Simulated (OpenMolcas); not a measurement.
# H2S (SMILES S) at 6 levels

We compute a comparison of 6 runs (B2PLYP/aug-cc-pVTZ, B3LYP/aug-cc-pVTZ, PBE/aug-cc-pVTZ, SVWN5/aug-cc-pVTZ, TPSS/aug-cc-pVTZ, CCSD(T)/aug-cc-pVTZ) of H2S. 

The results are computed with OpenMolcas 26.06.

**Experimental background.**

For the gas, Raman spectroscopy puts the symmetric stretch ν₁ at 2602 cm⁻¹ at room temperature, in a natural fluid inclusion that also holds CH₄, CO₂ and N₂ [3]. Infrared absorption of H₂S diluted in SF₆ has its characteristic peak at 2625 cm⁻¹ [2]. The first is assigned to ν₁ but lies roughly 10 cm⁻¹ below the value of the isolated molecule, as expected for a dense gas mixture. The second is a maximum within the rotational structure, not a band origin, and does not separate the symmetric from the antisymmetric stretch.

In ice at 10 K, H₂S formed from SO₂ and H atoms absorbs at 2559 cm⁻¹ [1]. A small band at 1860 cm⁻¹ in the deuterium experiment is assigned to the D–S stretch of solid D₂S [1]. Both belong to molecules with neighbours, which lower the stretching frequency, so the gas values suit a free-molecule calculation better. Harmonic S–H frequencies should be expected roughly 4% above the measured fundamentals.

Photofragment excitation of jet-cooled H₂S in argon gives a single rovibronic line, 0₀₀–1₁₀ (upper–lower), at 71877.7 cm⁻¹, and a feature dominated by 1₁₀–0₀₀ at 71916.5 cm⁻¹ [4]. The rotationless band origin lies between them. These lines test energy differences between specific levels, not a vertical excitation energy.

Sources

[1] "Chemical pathways of SO2 with hydrogen atoms on interstellar ice analogues" (2024, arXiv:2411.09129)
[2] "Electrochemical and Infrared Absorption Spectroscopy Detection of SF6 Decomposition Products" (2017, doi:10.3390/s17112627)
[3] "Phase transitions in natural C-O-H-N-S fluid inclusions - implications for gas mixtures and the behavior of solid H2S at low temperatures" (2021, doi:10.1038/s41467-021-27269-6)
[4] "Rotational and nuclear-spin level dependent photodissociation dynamics of H2S" (2021, doi:10.1038/s41467-021-24782-6)

This is context; the session makes no direct comparison.

### 1 The structure to begin with

The species is H2S (3 atoms), meant as a singlet with charge 0. As SMILES, `S`. The S1–H3 distance was set to 1.744 Å, away from the relaxed value.

Bond lengths: S1–H2 1.341 Å. A long bond or contact: S1–H3 1.744 Å.

### 2 A single-point energy at B2PLYP/aug-cc-pVTZ (run 1)

calc.inp

```
&gateway
baslib=$CurrDir
coord
3
angstrom
S        0.822132      -0.149665       0.438938
H        0.424532       1.128635       0.357438
H       -0.593400      -0.717100      -0.406300
basis=aug-cc-pVTZ
group=NoSym
&seward
gridinput
Grid=UltraFine
End of Grid
&scf
ksdft=B2PLYP_SCF
thresholds=1e-10 1e-07 1e-07 1e-05
prorbitals=1 2
&mbpt2
frozen=5
```

The basis set aug-cc-pVTZ is read from a file made from the Basis Set Exchange's data (not shown).

On the command line:

```
export MOLCAS_MEM=1860
pymolcas calc.inp > calc.log
```

Log:

```text
--- Start Module: gateway ---
[...]
--- Stop Module: gateway /rc=_RC_ALL_IS_WELL_ ---
[...]
      Basis functions           96
[...]
--- Start Module: scf ---
[...]
       Convergence after  12 Iterations
[...]
::    Total KS-DFT energy                            -399.1723575486
[...]
      Total spin, S                                     0.0000000000
[...]
      Total electronic charge=   18.000000
      Total            charge=   -0.000000
[...]
      Dipole Moment (debye):
      Origin of the operator (angstrom)=    0.7684   -0.1286    0.4115
                   X= -7.8042E-01               Y=  4.9632E-01               Z= -3.7825E-01           Total=  9.9923E-01
      Quadrupole Moment (debye*angstrom):
[...]
--- Stop Module: scf /rc=_RC_ALL_IS_WELL_ ---
[...]
--- Start Module: mbpt2 ---
[...]
 ###    WARNING: MP2 implementation intended for RHF references only         ###
 ###############################################################################
MBPT2 WARNING: Reference function according to RunFile:KS-DFT
I'll assume you know what you're doing and continue
WARNING!
Default frozen orbitals as non valence orbitals is overwritten by user input.
Default values:   5
[...]
       Reference weight ( Cref**2 )         =        0.87556
::    Total MBPT2 energy                             -399.4199307001
[...]
      Total MBPT2 calculations                           0.24      0.26
--- Stop Module: mbpt2 /rc=_RC_ALL_IS_WELL_ ---
[...]
```

It took 17 s on 1 thread of Arm Neoverse V2, shared host; peak memory 0.53 GiB.

### 3 The energy at B3LYP/aug-cc-pVTZ (run 2)

struct.xyz

```xyz
3

S      0.822132    -0.149665     0.438938
H      0.424532     1.128635     0.357438
H     -0.593400    -0.717100    -0.406300
```

calc.inp

```
&gateway
 baslib = $CurrDir
 coord = struct.xyz
 basis = aug-cc-pVTZ
 group = NoSym

&seward
 gridinput
 Grid=UltraFine
 End of Grid

&scf
 ksdft = B3LYP
 thresholds = 1e-10 1e-07 1e-07 1e-05
 prorbitals = 1 1
```

The basis set aug-cc-pVTZ is read from a file made from the Basis Set Exchange's data (not shown).

On the command line:

```
export MOLCAS_MEM=1860
pymolcas calc.inp > calc.log
```

Log:

```text
--- Start Module: gateway ---
[...]
--- Stop Module: gateway /rc=_RC_ALL_IS_WELL_ ---
--- Start Module: seward ---
[...]
      Basis functions           96
--- Stop Module: seward /rc=_RC_ALL_IS_WELL_ ---
[...]
--- Start Module: scf ---
[...]
       Convergence after  12 Iterations
[...]
::    Total KS-DFT energy                            -399.3914184608
[...]
      Total spin, S                                     0.0000000000
[...]
      Total electronic charge=   18.000000
      Total            charge=   -0.000000
[...]
      Dipole Moment (debye):
      Origin of the operator (angstrom)=    0.7684   -0.1286    0.4115
                   X= -7.4496E-01               Y=  4.6776E-01               Z= -3.6172E-01           Total=  9.5111E-01
      Quadrupole Moment (debye*angstrom):
[...]
--- Stop Module: scf /rc=_RC_ALL_IS_WELL_ ---
[...]
```

It took 17 s on 1 thread of Arm Neoverse V2, shared host; peak memory 0.53 GiB.

Runs 3 to 5 aren't shown in full; the table further down has their settings and results.

### 4 The energy at CCSD(T)/aug-cc-pVTZ (Cholesky decomposition) (run 6)

test.input

```
>>> EXPORT MOLCAS_PRINT=2

&GATEWAY
 BasLib
 $CurrDir
 Coord
 3
 angstrom
 S        0.822132      -0.149665       0.438938
 H        0.424532       1.128635       0.357438
 H       -0.593400      -0.717100      -0.406300
 Basis
 aug-cc-pVTZ
 Group
 NoSym

&SEWARD
 High

&SCF
 Thresholds
 1e-10 1e-07 1e-07 1e-05
 PrOrbitals
 1 1

&CHCC
 Frozen
 5
 Threshold
 1e-08
 MaxIterations
 80

&CHT3
 Frozen
 5
```

The basis set aug-cc-pVTZ is read from a file made from the Basis Set Exchange's data (not shown).

On the command line:

```
export MOLCAS_MEM=1860
pymolcas test.input > test.log
```

Log:

```text
--- Start Module: gateway ---
[...]
--- Stop Module: gateway /rc=_RC_ALL_IS_WELL_ ---
[...]
      Basis functions           96
[...]
       Convergence after  12 Iterations
[...]
::    Total SCF energy                               -398.6641389422
[...]
      Total spin, S                                     0.0000000000
[...]
      Total electronic charge=   18.000000
      Total            charge=   -0.000000
[...]
      Dipole Moment (debye):
      Origin of the operator (angstrom)=    0.7684   -0.1286    0.4115
                   X= -8.1005E-01               Y=  5.4381E-01               Z= -3.8950E-01           Total=  1.0505E+00
      Quadrupole Moment (debye*angstrom):
[...]
--- Start Module: chcc ---
[...]
--- Stop Module: chcc /rc=_RC_ALL_IS_WELL_ ---
[...]
--- Start Module: cht3 ---
[...]
--- Stop Module: cht3 /rc=_RC_ALL_IS_WELL_ ---
[...]
```

Run time: 55 s. Hardware: 1 thread of Arm Neoverse V2, shared host; peak memory 0.15 GiB.

### 5 All runs side by side

| run | level | frozen core orbitals | integral approximation | energy (Eh) | dipole moment (D) of the reference | HOMO energy (eV) | LUMO energy (eV) | wall time |
| --- | --- | --- | --- | --- | --- | --- | --- | --- |
| 1 | B2PLYP/aug-cc-pVTZ | 5 | none | -399.239202 | 1.00 | -8.63 | -0.77 | 17 s |
| 2 | B3LYP/aug-cc-pVTZ | – | none | -399.391418 | 0.95 | -7.29 | -2.17 | 17 s |
| 3 | PBE/aug-cc-pVTZ | – | none | -399.195146 | 0.97 | -6.25 | -2.80 | 17 s |
| 4 | SVWN5/aug-cc-pVTZ | – | none | -397.980075 | 1.06 | -6.32 | -2.86 | 13 s |
| 5 | TPSS/aug-cc-pVTZ | – | none | -399.395837 | 0.96 | -6.36 | -2.64 | 24 s |
| 6 | CCSD(T)/aug-cc-pVTZ (Cholesky decomposition) | 5 | CD high | -398.899455 | 1.05 | -10.51 | 0.59 | 55 s |

### 6 What came out

```
                                          quantity          value
                               run 6: total energy  -398.89945 Eh
         run 6: dipole moment (mean-field density)         1.05 D
        run 6: HOMO energy (Hartree–Fock orbitals)      -10.51 eV
        run 6: LUMO energy (Hartree–Fock orbitals)        0.59 eV
      run 6: HOMO–LUMO gap (Hartree–Fock orbitals)       11.10 eV
run 6: correlation energy (5 core orbitals frozen)     -235.3 mEh
                             run 6: (T) correction      -9.79 mEh
```

In words: Over runs 1, 2, 3, 4, 5 the dipole moment (its size) runs from 0.95 D (B3LYP/aug-cc-pVTZ) to 1.06 D (SVWN5/aug-cc-pVTZ). Over runs 1, 2, 3, 4, 5 the HOMO–LUMO gap runs from 3.46 eV (PBE/aug-cc-pVTZ) to 7.85 eV (B2PLYP/aug-cc-pVTZ). A double hybrid's value is that of its SCF part. For B2PLYP the log adds the whole second-order term; the table takes 0.27 of it, as the functional is defined. Totals of different functionals can't be ranked against each other. All runs together took 2.4 min, the longest 55 s.
